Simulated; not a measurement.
Zinc-blende CuBr was calculated with r²SCAN+rVV10 (plane waves, PAW).

Numerical settings: plane-wave cutoff 560 eV, 10×10×10 k mesh, Fermi–Dirac smearing 0.01 eV, no spin polarisation, scalar-relativistic PAW data made under PBE.

Results at a series of volumes:

| V (Å³/atom) | E − E_lowest (meV/atom) | P (GPa) |
|---|---|---|
| 20.830 | 15.07 | 3.87 |
| 21.273 | 6.41 | 2.42 |
| 21.716 | 1.54 | 1.13 |
| 22.159 | 0.00 | 0.00 |
| 22.602 | 1.43 | -1.01 |
| 23.045 | 5.47 | -1.90 |
| 23.489 | 11.83 | -2.69 |

### Question
Fit the third-order Birch–Murnaghan equation and give B0 and B′.

### Answer
V0 = 22.158 Å³/atom, B0 = 53.4 GPa, B′ = 5.1 (fit to the energies at full precision).

Measured, for comparison: bulk modulus 36.6 GPa (temperature not stated, not corrected to a static lattice; as tabulated in Gopakumar et al. (2017), arXiv:1612.07068); equilibrium volume per atom 22.86 Å³/atom (low temperature, extrapolated to low temperature; as tabulated in arXiv:1206.3780). Computed (rounded) less measured: bulk modulus +46 %, equilibrium volume per atom -3.1 %.

Computed values are for the static lattice.
